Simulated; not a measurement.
# CH₅NS: reading failed and doubtful runs

3 inputs were typed for CH₅NS. Each is run as it stands; the log then has to tell whether the result can be used.

Program: an electronic-structure code, Gaussian basis. Level of theory: the settings change from run to run. These are calculated values, not measurements.

### Step 1. The geometry

The structure was relaxed beforehand with PBE0-D4 in a triple-zeta def2 set.

SMILES `NCS`, 8 atoms, charge 0, spin multiplicity 1.

Atoms are counted from 1 here; the program's logs count them from 0.

Bond lengths: N1–C2 1.444 Å, N1–H4 1.014 Å, N1–H5 1.012 Å, C2–S3 1.811 Å, C2–H6 1.092 Å, C2–H7 1.097 Å, S3–H8 1.342 Å. Angles: C2–N1–H4 110.4°, C2–N1–H5 111.0°, H4–N1–H5 107.9°, N1–C2–S3 112.7°, N1–C2–H6 108.7°, N1–C2–H7 115.6°, S3–C2–H6 104.7°, S3–C2–H7 107.2°, H6–C2–H7 107.3°, C2–S3–H8 96.7°.

### Step 2. Try 1

Contents of in.yaml:

```yaml
crystal:
  periodic: [false, false, false]
  atoms:
    - {symbol: D, position_ang: [-0.780080, 0.804903, -0.107002]}
    - {symbol: C, position_ang: [0.493676, 0.138709, 0.034802]}
    - {symbol: S, position_ang: [0.452454, -1.195699, 1.257794]}
    - {symbol: H, position_ang: [-0.699463, 1.590112, -0.743037]}
    - {symbol: H, position_ang: [-1.478857, 0.174425, -0.479147]}
    - {symbol: H, position_ang: [1.219924, 0.853165, 0.428740]}
    - {symbol: H, position_ang: [0.915315, -0.278522, -0.887686]}
    - {symbol: H, position_ang: [-0.030669, -2.144095, 0.439736]}
basis:
  gaussian: {orbitals: def2-TZVPD, point_charges: [{charge: -1.00, position_ang: [6.013, 0.834, 0.791]}]}
hamiltonian: {xc: {name: SVWN5}}
output: {forces: true}
```

Launch:

```
> dft run in.yaml --threads 2 --pin off --events-out ev --progress --plain --max-ram 4352MiB
```

Output:

```text
Error: YAML parse error: error: line 4 column 16: `D` is not an element symbol (H … Og, case-exact)
 --> <input>:4:16
  |
2 |   periodic: [false, false, false]
3 |   atoms:
4 |     - {symbol: D, position_ang: [-0.780080, 0.804903, -0.107002]}
  |                ^ `D` is not an element symbol (H … Og, case-exact)
5 |     - {symbol: C, position_ang: [0.493676, 0.138709, 0.034802]}
6 |     - {symbol: S, position_ang: [0.452454, -1.195699, 1.257794]}
  |
```

Run time: 0.05 s. Hardware: 2 threads of Arm Neoverse V2, shared host.

What is wrong: The program refused the input. An element symbol is wrong. Fix: correct the symbol, and remove the point charge.

### Step 3. Try 2

Contents of in.yaml:

```yaml
crystal:
  periodic: [false, false, false]
  atoms:
    - {symbol: N, position_ang: [-0.780080, 0.804903, -0.107002]}
    - {symbol: C, position_ang: [0.493676, 0.138709, 0.034802]}
    - {symbol: S, position_ang: [0.452454, -1.195699, 1.257794]}
    - {symbol: H, position_ang: [-0.699463, 1.590112, -0.743037]}
    - {symbol: H, position_ang: [-1.478857, 0.174425, -0.479147]}
    - {symbol: H, position_ang: [1.219924, 0.853165, 0.428740]}
    - {symbol: H, position_ang: [0.915315, -0.278522, -0.887686]}
    - {symbol: H, position_ang: [-0.030669, -2.144095, 0.439736]}
basis:
  gaussian: {orbitals: def2-SVP}
total_charge: -2
hamiltonian: {xc: {name: B3LYP}, dispersion: d4}
output: {forces: true}
```

Same command.

Output, cut to the lines that bear on the results:

```text
Functional definition: B3LYP
  name "B3LYP"
  cite "Stephens, Devlin, Chabalowski & Frisch, J. Phys. Chem. 98, 11623 (1994) doi:10.1021/j100096a001"
  cite "Becke, Phys. Rev. A 38, 3098 (1988) doi:10.1103/PhysRevA.38.3098"
  cite "Lee, Yang & Parr, Phys. Rev. B 37, 785 (1988) doi:10.1103/PhysRevB.37.785"
  cite "Vosko, Wilk & Nusair, Can. J. Phys. 58, 1200 (1980) doi:10.1139/p80-159"
[...]
711 factors; integrals over basis functions are off by at most 1.1e-3 eV
[...]
a density is far from that of the atoms, so the factors are made again for it
763 factors; integrals over basis functions are off by at most 1.2e-3 eV
mean field -13427.80648582 eV, -493.4627866596 hartree, gradient 3.5e-5 eV, S^2 0.000000; 0 other end points of the search recorded, 0 dependent functions left out
[...]
reference -13427.80670409 eV, -493.4627946809 hartree; 18, 18 occupied and 53, 53 virtual orbitals, 763 factors
Total energy: -13428.11541205 eV, -493.4741394892 hartree
Atom 0 at    -0.780080     0.804903    -0.107002 Å, force    -0.132167     0.306695     2.277939 eV/Å
Atom 1 at     0.493676     0.138709     0.034802 Å, force    -0.773141     0.251664     0.218438 eV/Å
Atom 2 at     0.452454    -1.195699     1.257794 Å, force     1.518675     1.674271     4.072282 eV/Å
Atom 3 at    -0.699463     1.590112    -0.743037 Å, force     0.315314     1.215871    -1.337718 eV/Å
Atom 4 at    -1.478857     0.174425    -0.479147 Å, force    -0.677285    -1.045674    -0.946020 eV/Å
Atom 5 at     1.219924     0.853165     0.428740 Å, force     0.442588     0.119600     0.242220 eV/Å
Atom 6 at     0.915315    -0.278522    -0.887686 Å, force     0.402284    -0.625725    -1.695802 eV/Å
Atom 7 at    -0.030669    -2.144095     0.439736 Å, force    -1.096268    -1.896701    -2.831341 eV/Å
Dipole moment:     0.148958    -0.279682     0.899615 e Å
```

Wall time 1.9 s (2 threads of Arm Neoverse V2, shared host).

What is wrong: The run converged, but a converged run isn't a right one. The charge is far from anything that the molecule holds. It asks for charge -2; the species has 0. Its energy belongs to another ion. Fix: type the charge that the molecule really has.

### Step 4. Try 3

Contents of in.yaml:

```yaml
crystal:
  periodic: [false, false, false]
  atoms:
    - {symbol: N, position_ang: [-0.780080, 0.804903, -0.107002]}
    - {symbol: C, position_ang: [0.493676, 0.138709, 0.034802]}
    - {symbol: S, position_ang: [0.452454, -1.195699, 1.257794]}
    - {symbol: H, position_ang: [-0.699463, 1.590112, -0.743037]}
    - {symbol: H, position_ang: [-1.478857, 0.174425, -0.479147]}
    - {symbol: H, position_ang: [1.219924, 0.853165, 0.428740]}
    - {symbol: H, position_ang: [0.915315, -0.278522, -0.887686]}
    - {symbol: H, position_ang: [-0.030669, -2.144095, 0.439736]}
basis:
  gaussian: {orbitals: def2-SVP, final_grid: {core_spheres: 1, valence_spheres: 1, degree: 3}}
magnetization: {spin_polarized: true, initial_magnetization: 2}
hamiltonian: {xc: {name: PBE}}
output: {forces: true}
```

Same command.

Output, cut to the lines that bear on the results:

```text
Functional definition: PBE
  name "PBE"
  cite "Perdew, Burke & Ernzerhof, Phys. Rev. Lett. 77, 3865 (1996) doi:10.1103/PhysRevLett.77.3865"
  parent pbe
[...]
825 factors; their error is unknown
[...]
mean field -13458.38104565 eV, -494.5863810092 hartree, gradient 2.8e-5 eV, S^2 2.036460; 4 other end points of the search recorded, 0 dependent functions left out
[...]
reference -13458.38108942 eV, -494.5863826177 hartree; 18, 16 occupied and 53, 55 virtual orbitals, 825 factors
Total energy: -13458.38108942 eV, -494.5863826177 hartree
Atom 0 at    -0.780080     0.804903    -0.107002 Å, force    15.728382    -4.778398   -13.443252 eV/Å
Atom 1 at     0.493676     0.138709     0.034802 Å, force    -4.992222     2.487284    13.136458 eV/Å
Atom 2 at     0.452454    -1.195699     1.257794 Å, force     4.641732    19.805054    -5.671562 eV/Å
Atom 3 at    -0.699463     1.590112    -0.743037 Å, force    -4.306388    -6.632198     6.045073 eV/Å
Atom 4 at    -1.478857     0.174425    -0.479147 Å, force     0.890489     3.546702     4.054564 eV/Å
Atom 5 at     1.219924     0.853165     0.428740 Å, force    -2.893732    -4.498837    -1.961733 eV/Å
Atom 6 at     0.915315    -0.278522    -0.887686 Å, force    -4.353645     0.476484     5.762365 eV/Å
Atom 7 at    -0.030669    -2.144095     0.439736 Å, force    -4.714618   -10.406091    -7.921912 eV/Å
Dipole moment:    -0.449204     0.685966    -1.128403 e Å
```

Wall time 0.85 s (2 threads of Arm Neoverse V2, shared host).

Diagnosis: It ended without an error, which proves nothing about the input. The integration grid is far too coarse. It also asks for charge 0 and multiplicity 3, another species or state than the molecule above. Its energy carries the error of the grid. To mend it, drop final_grid and take the default grid, and set charge and spin to those of the species named.

### Step 5. Summary

```
try             level      ended                                                    cause    time
  1  SVWN5/def2-TZVPD    refused                               an element symbol is wrong  0.05 s
  2    B3LYP/def2-SVP  converged  the charge is far from anything that the molecule holds   1.9 s
  3      PBE/def2-SVP  converged                   the integration grid is far too coarse  0.85 s
```

**Reading.** 1 refused, 2 converged. A refusal costs next to no computing time. The dangerous case is the input that converges on a wrong geometry, charge, spin, basis or grid: often only a look at the input shows it.
